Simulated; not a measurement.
# The sulfur atom (triplet): density functionals in def2-QZVPP, part 2 of 2

Gaussian basis; def2-QZVPP, all electrons in the functionals, frozen cores in the correlation of double hybrids and RPA. Earlier steps stand in the parts before.

## (10) r2SCANh (unrestricted)

The input, in.yaml:

```yaml
crystal:
  periodic: [false, false, false]
  atoms:
    - {symbol: S, position_ang: [0.000000, 0.000000, 0.000000]}
basis:
  gaussian: {orbitals: "def2-QZVPP.json"}
magnetization: {spin_polarized: true, initial_magnetization: 2}
hamiltonian: {xc: {name: r2SCANh}}
```

Launch:

```console
> dft run in.yaml --threads 1 --pin off --events-out ev --progress --plain --max-ram 2611MiB
```

Log, cut to the lines that bear on the results:

```text
Functional definition: r2SCANh
  name "r2SCANh"
  cite "Bursch, Neugebauer, Ehlert & Grimme, J. Chem. Phys. 156, 134105 (2022) doi:10.1063/5.0086040"
  cite "Furness, Kaplan, Ning, Perdew & Sun, J. Phys. Chem. Lett. 11, 8208 (2020) doi:10.1021/acs.jpclett.0c02405"
  cite "Furness, Kaplan, Ning, Perdew & Sun, J. Phys. Chem. Lett. 11, 9248 (2020) doi:10.1021/acs.jpclett.0c03077"
  parent r2scan
[...]
324 factors; their error is unknown
[...]
mean field -10832.73610505 eV, -398.0957091683 hartree, gradient 2.8e-5 eV, S^2 2.007888; 0 other end points of the search recorded, 0 dependent functions left out
reference -10832.73611349 eV, -398.0957094784 hartree; 9, 7 occupied and 61, 63 virtual orbitals, 324 factors
Total energy: -10832.73611349 eV, -398.0957094784 hartree
```

It took 1.3 s on 1 thread of Intel Xeon, shared host.

From the report: ⟨S²⟩ of the determinant 2.008 (pure triplet: 2.00).

## (11) r2SCAN0 (unrestricted)

in.yaml, as its differences from that of step 10:

```diff
@@ -7,2 +7,2 @@
 magnetization: {spin_polarized: true, initial_magnetization: 2}
-hamiltonian: {xc: {name: r2SCANh}}
+hamiltonian: {xc: {name: r2SCAN0}}
```

Same command.

Log, cut to the lines that bear on the results:

```text
Functional definition: r2SCAN0
  name "r2SCAN0"
  cite "Bursch, Neugebauer, Ehlert & Grimme, J. Chem. Phys. 156, 134105 (2022) doi:10.1063/5.0086040"
  cite "Furness, Kaplan, Ning, Perdew & Sun, J. Phys. Chem. Lett. 11, 8208 (2020) doi:10.1021/acs.jpclett.0c02405"
  cite "Furness, Kaplan, Ning, Perdew & Sun, J. Phys. Chem. Lett. 11, 9248 (2020) doi:10.1021/acs.jpclett.0c03077"
  parent r2scan
[...]
372 factors; their error is unknown
[...]
mean field -10832.72392159 eV, -398.0952614346 hartree, gradient 2.4e-5 eV, S^2 2.008153; 0 other end points of the search recorded, 0 dependent functions left out
reference -10832.72392885 eV, -398.0952617013 hartree; 9, 7 occupied and 61, 63 virtual orbitals, 372 factors
Total energy: -10832.72392885 eV, -398.0952617013 hartree
```

Wall time 1.2 s (1 thread of Intel Xeon, shared host).

From the report: ⟨S²⟩ of the determinant 2.008 (pure triplet: 2.00).

## (12) BHLYP (unrestricted)

in.yaml, as its differences from that of step 11:

```diff
@@ -7,2 +7,2 @@
 magnetization: {spin_polarized: true, initial_magnetization: 2}
-hamiltonian: {xc: {name: r2SCAN0}}
+hamiltonian: {xc: {name: BHLYP}}
```

The command is unchanged.

Log:

```text
Functional definition: BHLYP
  name "BHLYP"
  cite "Becke, J. Chem. Phys. 98, 1372 (1993) doi:10.1063/1.464304"
  cite "Becke, Phys. Rev. A 38, 3098 (1988) doi:10.1103/PhysRevA.38.3098"
  cite "Lee, Yang & Parr, Phys. Rev. B 37, 785 (1988) doi:10.1103/PhysRevB.37.785"
  parameter a = 0.5
  exchange = (1 - a)*b88_x + a*exact_x
  correlation = lyp_c
386 factors; their error is unknown
mean field evaluation 1: about -10833.6016 eV, gradient 4.5e0 eV
mean field evaluation 2: about -10833.7096 eV, gradient 1.2e0 eV
mean field evaluation 4: about -10833.7203 eV, gradient 9.3e-2 eV
mean field evaluation 8: about -10833.7477 eV, gradient 1.0e-3 eV
mean field -10833.74774806 eV, -398.1328863631 hartree, gradient 1.0e-5 eV, S^2 2.005633; 0 other end points of the search recorded, 0 dependent functions left out
reference -10833.74784943 eV, -398.1328900886 hartree; 9, 7 occupied and 61, 63 virtual orbitals, 386 factors
Total energy: -10833.74784943 eV, -398.1328900886 hartree
```

Wall time 0.88 s (1 thread of Intel Xeon, shared host).

From the report: ⟨S²⟩ of the determinant 2.006 (pure triplet: 2.00).

## (13) CAM-B3LYP (unrestricted)

in.yaml, as its differences from that of step 12:

```diff
@@ -7,2 +7,2 @@
 magnetization: {spin_polarized: true, initial_magnetization: 2}
-hamiltonian: {xc: {name: BHLYP}}
+hamiltonian: {xc: {name: CAM-B3LYP}}
```

Same command.

Log, cut to the lines that bear on the results:

```text
Functional definition: CAM-B3LYP
  name "CAM-B3LYP"
  cite "Yanai, Tew & Handy, Chem. Phys. Lett. 393, 51 (2004) doi:10.1016/j.cplett.2004.06.011"
  cite "Iikura, Tsuneda, Yanai & Hirao, J. Chem. Phys. 115, 3540 (2001) doi:10.1063/1.1383587"
  cite "Becke, Phys. Rev. A 38, 3098 (1988) doi:10.1103/PhysRevA.38.3098"
  cite "Lee, Yang & Parr, Phys. Rev. B 37, 785 (1988) doi:10.1103/PhysRevB.37.785"
  cite "Vosko, Wilk & Nusair, Can. J. Phys. 58, 1200 (1980) doi:10.1139/p80-159"
[...]
  # Exact exchange under (alpha + beta erf(omega r))/r, Becke's under what is left of 1/r.
[...]
344 factors; their error is unknown
71 factors; integrals over basis functions are off by at most 3.4e-5 eV
[...]
mean field -10833.95075444 eV, -398.1403467101 hartree, gradient 5.7e-6 eV, S^2 2.004191; 0 other end points of the search recorded, 0 dependent functions left out
reference -10833.95082670 eV, -398.1403493658 hartree; 9, 7 occupied and 61, 63 virtual orbitals, 344 factors
Total energy: -10833.95082670 eV, -398.1403493658 hartree
```

Run time: 1 s. Hardware: 1 thread of Intel Xeon, shared host.

From the report: ⟨S²⟩ of the determinant 2.004 (pure triplet: 2.00).

## (14) wB97X-V (unrestricted)

in.yaml, as its differences from that of step 13:

```diff
@@ -7,2 +7,2 @@
 magnetization: {spin_polarized: true, initial_magnetization: 2}
-hamiltonian: {xc: {name: CAM-B3LYP}}
+hamiltonian: {xc: {name: wB97X-V}}
```

The command is unchanged.

Log, cut to the lines that bear on the results:

```text
Functional definition: wB97X-V
  name "wB97X-V"
  cite "Mardirossian & Head-Gordon, Phys. Chem. Chem. Phys. 16, 9904 (2014) doi:10.1039/C3CP54374A"
  cite "Becke, J. Chem. Phys. 107, 8554 (1997) doi:10.1063/1.475007"
  cite "Vydrov & Van Voorhis, J. Chem. Phys. 133, 244103 (2010) doi:10.1063/1.3521275"
[...]
      + integral(e_c_pw_opposite_spin*poly(b97_u_opposite, cos0, cos1)) + vv10(b, c)
344 factors; their error is unknown
51 factors; integrals over basis functions are off by at most 2.1e-4 eV
[...]
mean field -10831.76930350 eV, -398.0601798668 hartree, gradient 1.6e-5 eV, S^2 2.003872; 0 other end points of the search recorded, 0 dependent functions left out
reference -10831.76930331 eV, -398.0601798595 hartree; 9, 7 occupied and 61, 63 virtual orbitals, 344 factors
Total energy: -10831.76930331 eV, -398.0601798595 hartree
```

Wall time 1.4 s (1 thread of Intel Xeon, shared host).

From the report: ⟨S²⟩ of the determinant 2.004 (pure triplet: 2.00).

## (15) wB97M-V (unrestricted)

in.yaml, as its differences from that of step 14:

```diff
@@ -7,2 +7,3 @@
 magnetization: {spin_polarized: true, initial_magnetization: 2}
-hamiltonian: {xc: {name: wB97X-V}}
+hamiltonian: {xc: {name: wB97M-V}}
+output: {orbitals: {seedname: orbitals}}
```

Launched as before.

Log, cut to the lines that bear on the results:

```text
Functional definition: wB97M-V
  name "wB97M-V"
  cite "Mardirossian & Head-Gordon, J. Chem. Phys. 144, 214110 (2016) doi:10.1063/1.4952647"
  cite "Becke, J. Chem. Phys. 107, 8554 (1997) doi:10.1063/1.475007"
  cite "Vydrov & Van Voorhis, J. Chem. Phys. 133, 244103 (2010) doi:10.1063/1.3521275"
  # Of w^i u^j: cxij and so on, Table III.
[...]
  gx(w, u) = 1 - cx + cx01*u + cx10*w
  gss(w, u) = css00 + css04*u^4 + css10*w + css20*w^2 + css43*w^4*u^3
  gos(w, u) = cos00 + cos10*w + (cos20 + cos21*u)*w^2 + (cos60 + cos61*u)*w^6
[...]
      + integral(e_c_pw_mod_opposite_spin*gos(b97_w_opposite, b97_u_opposite)) + vv10(b, c)
344 factors; their error is unknown
51 factors; integrals over basis functions are off by at most 2.1e-4 eV
[...]
mean field -10832.91239230 eV, -398.1021876052 hartree, gradient 6.2e-5 eV, S^2 2.003028; 0 other end points of the search recorded, 0 dependent functions left out
reference -10832.91241866 eV, -398.1021885738 hartree; 9, 7 occupied and 61, 63 virtual orbitals, 344 factors
Total energy: -10832.91241866 eV, -398.1021885738 hartree
```

Run time: 1.4 s. Hardware: 1 thread of Intel Xeon, shared host.

From the report: ⟨S²⟩ of the determinant 2.003 (pure triplet: 2.00).

## (16) HSE06 (unrestricted)

in.yaml, as its differences from that of step 15:

```diff
@@ -7,3 +7,2 @@
 magnetization: {spin_polarized: true, initial_magnetization: 2}
-hamiltonian: {xc: {name: wB97M-V}}
-output: {orbitals: {seedname: orbitals}}
+hamiltonian: {xc: {name: HSE06}}
```

Same command.

Log, cut to the lines that bear on the results:

```text
Functional definition: HSE06
  name "HSE06"
  cite "Heyd, Scuseria & Ernzerhof, J. Chem. Phys. 118, 8207 (2003) doi:10.1063/1.1564060"
  cite "Krukau, Vydrov, Izmaylov & Scuseria, J. Chem. Phys. 125, 224106 (2006) doi:10.1063/1.2404663"
  cite "Heyd & Scuseria, J. Chem. Phys. 120, 7274 (2004) doi:10.1063/1.1668634"
  cite "Ernzerhof & Perdew, J. Chem. Phys. 109, 3313 (1998) doi:10.1063/1.476928"
  cite "Perdew, Burke & Ernzerhof, Phys. Rev. Lett. 77, 3865 (1996) doi:10.1103/PhysRevLett.77.3865"
  parent pbe
[...]
  # The whole range is PBE's own exchange, as in plane waves. The composition of these papers is wPBEh.
[...]
372 factors; their error is unknown
15 factors; integrals over basis functions are off by at most 4.9e-5 eV
[...]
mean field -10829.54325860 eV, -397.9783742255 hartree, gradient 2.2e-5 eV, S^2 2.005412; 0 other end points of the search recorded, 0 dependent functions left out
reference -10829.54328362 eV, -397.9783751449 hartree; 9, 7 occupied and 61, 63 virtual orbitals, 372 factors
Total energy: -10829.54328362 eV, -397.9783751449 hartree
```

It took 0.76 s on 1 thread of Intel Xeon, shared host.

From the report: ⟨S²⟩ of the determinant 2.005 (pure triplet: 2.00).

## (17) B2PLYP (unrestricted)

in.yaml, as its differences from that of step 16:

```diff
@@ -7,2 +7,3 @@
 magnetization: {spin_polarized: true, initial_magnetization: 2}
-hamiltonian: {xc: {name: HSE06}}
+hamiltonian: {xc: {name: B2PLYP}}
+correlation: {electrons: outside_noble_gas}
```

Same command.

Log, cut to the lines that bear on the results:

```text
Functional definition: B2PLYP
  name "B2PLYP"
  cite "Grimme, J. Chem. Phys. 124, 034108 (2006) doi:10.1063/1.2148954"
  cite "Becke, Phys. Rev. A 38, 3098 (1988) doi:10.1103/PhysRevA.38.3098"
  cite "Lee, Yang & Parr, Phys. Rev. B 37, 785 (1988) doi:10.1103/PhysRevB.37.785"
[...]
412 factors; integrals over basis functions are off by at most 1.5e-4 eV
[...]
mean field -10829.13187910 eV, -397.9632563078 hartree, gradient 5.8e-6 eV, S^2 2.006719; 0 other end points of the search recorded, 0 dependent functions left out
5 core orbitals not correlated: weight in the atoms' cores, before any rotation towards them, 1.000 or more for the frozen orbitals, at most 0.000 for the correlated occupied ones
reference -10829.13197408 eV, -397.9632597982 hartree; 4, 2 occupied and 61, 63 virtual orbitals, 412 factors
second order -4.29169917 eV of doubles, -0.00000000 eV of singles
Total energy: -10830.29073286 eV, -398.0058433978 hartree
```

Wall time 1.6 s (1 thread of Intel Xeon, shared host).

From the report: ⟨S²⟩ of the determinant 2.007 (pure triplet: 2.00).

## (18) PBE-QIDH (unrestricted)

in.yaml, as its differences from that of step 17:

```diff
@@ -7,3 +7,3 @@
 magnetization: {spin_polarized: true, initial_magnetization: 2}
-hamiltonian: {xc: {name: B2PLYP}}
+hamiltonian: {xc: {name: PBE-QIDH}}
 correlation: {electrons: outside_noble_gas}
```

The command is unchanged.

Log, cut to the lines that bear on the results:

```text
Functional definition: PBE-QIDH
  name "PBE-QIDH"
  cite "Brémond, Sancho-García, Pérez-Jiménez & Adamo, J. Chem. Phys. 141, 031101 (2014) doi:10.1063/1.4890314"
  cite "Perdew, Burke & Ernzerhof, Phys. Rev. Lett. 77, 3865 (1996) doi:10.1103/PhysRevLett.77.3865"
[...]
412 factors; integrals over basis functions are off by at most 1.5e-4 eV
[...]
mean field -10826.19830001 eV, -397.8554492647 hartree, gradient 4.2e-6 eV, S^2 2.008889; 0 other end points of the search recorded, 0 dependent functions left out
5 core orbitals not correlated: weight in the atoms' cores, before any rotation towards them, 1.000 or more for the frozen orbitals, at most 0.000 for the correlated occupied ones
reference -10826.19830774 eV, -397.8554495488 hartree; 4, 2 occupied and 61, 63 virtual orbitals, 412 factors
second order -3.96545321 eV of doubles, -0.00000000 eV of singles
Total energy: -10827.52012548 eV, -397.9040254548 hartree
```

Run time: 1.1 s. Hardware: 1 thread of Intel Xeon, shared host.

From the report: ⟨S²⟩ of the determinant 2.009 (pure triplet: 2.00).

## (19) Side by side

```csv
functional,energy (eV),⟨S²⟩,time
SPW92,-10795.7986,2.002,0.98 s
PBE,-10828.8196,2.004,1.4 s
BLYP,-10833.6962,2.003,0.98 s
revPBE,-10831.6139,2.005,1.1 s
r2SCAN,-10832.7475,2.008,2.3 s
B97M-V,-10830.6087,2.006,3.7 s
PBE0,-10829.7458,2.005,0.61 s
B3LYP,-10834.0994,2.004,0.61 s
r2SCANh,-10832.7361,2.008,1.3 s
r2SCAN0,-10832.7239,2.008,1.2 s
BHLYP,-10833.7478,2.006,0.88 s
CAM-B3LYP,-10833.9508,2.004,1 s
wB97X-V,-10831.7693,2.004,1.4 s
wB97M-V,-10832.9124,2.003,1.4 s
HSE06,-10829.5433,2.005,0.76 s
B2PLYP,-10830.2907,2.007,1.6 s
PBE-QIDH,-10827.5201,2.009,1.1 s
```

Orbital levels of the runs that wrote orbitals: PBE HOMO -6.14, LUMO -5.62 eV; PBE0 HOMO -7.41, LUMO -4.34 eV; wB97M-V HOMO -9.64, LUMO -2.36 eV.

## (20) Outcome

What follows sums up all 2 parts.

| quantity | value |
| --- | --- |
| spread of total energies | 38.3 eV |
| quickest, slowest | PBE0 0.61 s, B97M-V 3.7 s |

In words: Total energies of different functionals can't be ranked; only differences within one functional count. These atomic energies are the zero for atomisation energies at the same level.
